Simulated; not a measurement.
System: black phosphorus. Method: PBE (PAW).

Numerical settings: plane-wave cutoff 520 eV, 10×10×8 k mesh (along the axes of the cell as run), Fermi–Dirac smearing 0.01 eV, scalar-relativistic PAW data made under PBE.

The cell is scaled about its equilibrium volume:

Shape and atoms are relaxed at each volume.

| V (Å³/atom) | P (GPa) | direct gap at Γ (eV) | smallest gap on the k mesh (eV) | c (Å, in the layer plane) |
|---|---|---|---|---|
| 20.494 | 0.39 | 1.829 | 0.035 | 4.507 |
| 20.921 | 0.17 | 1.772 | 0.058 | 4.539 |
| 21.348 | 0.00 | 1.715 | 0.137 | 4.565 |
| 21.775 | -0.13 | 1.662 | 0.204 | 4.584 |
| 22.202 | -0.21 | 1.612 | 0.268 | 4.602 |

The fundamental gap (0.14 eV at the equilibrium volume, with added k points) lies elsewhere than Γ–Γ. The 0.035 eV at the smallest volume need not be a true gap: the trend of the other rows suggests that the band edges have already crossed there, and the mesh can miss a point where the bands touch.

Measured, for comparison: band gap 0.35 eV (temperature not stated, no zero-point or thermal correction; as tabulated in Das et al. (2018), arXiv:1807.05623).

Note: the cell comes from a level without a dispersion term, which matters for the spacing of layers, chains or molecules.
